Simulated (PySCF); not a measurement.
C₂H₆S, triplet, at the geometry of the source list (a higher spin typed on purpose: for a closed-shell molecule this is an excited state); PBE0/6-31+G* (PySCF).

The PySCF input:
```python
from pyscf import gto, scf, dft, solvent

mol = gto.M(
    atom='''
C    -0.797100    0.526900    0.049400
C     0.101300   -0.677700   -0.152000
S     1.711400   -0.490500    0.694300
H    -1.758300    0.354000   -0.430300
H    -0.348300    1.418700   -0.383600
H    -0.962800    0.703500    1.109800
H    -0.336500   -1.573500    0.288600
H     0.298300   -0.861800   -1.208100
H     2.092100    0.600400    0.031900
''',
    basis='6-31+g*',
    charge=0,
    spin=2,
    verbose=4,
)

mf = dft.UKS(mol)
mf.xc = 'pbe0'
mf.kernel()
```

Predict the main parts of the log of this PySCF run.


```
PySCF version 2.14.0

[INPUT] verbose = 4
[INPUT] num. atoms = 9
[INPUT] num. electrons = 34
[INPUT] charge = 0
[INPUT] spin (= nelec alpha-beta = 2S) = 2
[INPUT] symmetry False subgroup None
[INPUT] Mole.unit = angstrom
[INPUT] Symbol           X                Y                Z      unit          X                Y                Z       unit  Magmom
[INPUT]  1 C     -0.797100000000   0.526900000000   0.049400000000 AA   -1.506300693891   0.995696695033   0.093352470554 Bohr   0.0
[INPUT]  2 C      0.101300000000  -0.677700000000  -0.152000000000 AA    0.191429256418  -1.280667394618  -0.287238370934 Bohr   0.0
[INPUT]  3 S      1.711400000000  -0.490500000000   0.694300000000 AA    3.234077289581  -0.926910664099   1.312036848286 Bohr   0.0
[INPUT]  4 H     -1.758300000000   0.354000000000  -0.430300000000 AA   -3.322705444823   0.668963048096  -0.813149151400 Bohr   0.0
[INPUT]  5 H     -0.348300000000   1.418700000000  -0.383600000000 AA   -0.658191609186   2.680954452920  -0.724898941383 Bohr   0.0
[INPUT]  6 H     -0.962800000000   0.703500000000   1.109800000000 AA   -1.819428312731   1.329422328632   2.097218053042 Bohr   0.0
[INPUT]  7 H     -0.336500000000  -1.573500000000   0.288600000000 AA   -0.635892840916  -2.973484057003   0.545374959549 Bohr   0.0
[INPUT]  8 H      0.298300000000  -0.861800000000  -1.208100000000 AA    0.563705302958  -1.628565974150  -2.282978131087 Bohr   0.0
[INPUT]  9 H      2.092100000000   0.600400000000   0.031900000000 AA    3.953496025203   1.134591565189   0.060282263374 Bohr   0.0

nuclear repulsion = 107.65552919748
number of shells = 38
number of NR pGTOs = 141
number of NR cGTOs = 70
basis = 6-31+g*
ecp = {}

******** <class 'pyscf.dft.uks.UKS'> ********
method = UKS
initial guess = minao
damping factor = 0
level_shift factor = 0
DIIS = <class 'pyscf.scf.diis.CDIIS'>
diis_start_cycle = 1
diis_space = 8
diis_damp = 0
SCF conv_tol = 1e-09
SCF conv_tol_grad = None
SCF max_cycles = 50
direct_scf = True
direct_scf_tol = 1e-13
number electrons alpha = 18  beta = 16
XC library pyscf.dft.libxc version 7.1.2
    S. Lehtola, C. Steigemann, M. J. T. Oliveira, and M. A. L. Marques,  SoftwareX 7, 1–5 (2018)
XC functionals = pbe0
    C. Adamo and V. Barone,  J. Chem. Phys. 110, 6158 (1999)
    M. Ernzerhof and G. E. Scuseria,  J. Chem. Phys. 110, 5029 (1999)
radial grids:
    Treutler-Ahlrichs [JCP 102, 346 (1995); DOI:10.1063/1.469408] (M4) radial grids

becke partition: Becke, JCP 88, 2547 (1988); DOI:10.1063/1.454033
pruning grids: <function nwchem_prune>
grids dens level: 3
symmetrized grids: False
atomic radii adjust function: <function treutler_atomic_radii_adjust>
small_rho_cutoff = 0
Set gradient conv threshold to 3.16228e-05
tot grids = 105968
init E= -477.818452491928

cycle= 1 E= -477.536291214921  delta_E= 0.282  |g|= 0.206  |ddm|= 12.4

cycle= 2 E= -477.526279937184  delta_E= 0.01  |g|= 0.256  |ddm|= 2.82

cycle= 3 E= -477.563895645374  delta_E= -0.0376  |g|= 0.0323  |ddm|= 1.57

cycle= 4 E= -477.564779064297  delta_E= -0.000883  |g|= 0.0141  |ddm|= 0.423

cycle= 5 E= -477.565042036913  delta_E= -0.000263  |g|= 0.00498  |ddm|= 0.433

cycle= 6 E= -477.565151851337  delta_E= -0.00011  |g|= 0.00402  |ddm|= 0.323

cycle= 7 E= -477.56521451159  delta_E= -6.27e-05  |g|= 0.00218  |ddm|= 0.293

cycle= 8 E= -477.565250724702  delta_E= -3.62e-05  |g|= 0.00138  |ddm|= 0.271

cycle= 9 E= -477.565259590458  delta_E= -8.87e-06  |g|= 0.000409  |ddm|= 0.169

cycle= 10 E= -477.565260244484  delta_E= -6.54e-07  |g|= 0.00018  |ddm|= 0.0315

cycle= 11 E= -477.565260339069  delta_E= -9.46e-08  |g|= 3.99e-05  |ddm|= 0.0126

cycle= 12 E= -477.565260340014  delta_E= -9.46e-10  |g|= 3.29e-05  |ddm|= 0.00309

cycle= 13 E= -477.565260342115  delta_E= -2.1e-09  |g|= 1.02e-05  |ddm|= 0.00304

cycle= 14 E= -477.565260342208  delta_E= -9.3e-11  |g|= 3.65e-06  |ddm|= 0.000887

Extra cycle  E= -477.565260342212  delta_E= -4.55e-12  |g|= 3.79e-06  |ddm|= 0.000125
converged SCF energy = -477.565260342212  <S^2> = 2.0045868  2S+1 = 3.0030563
```
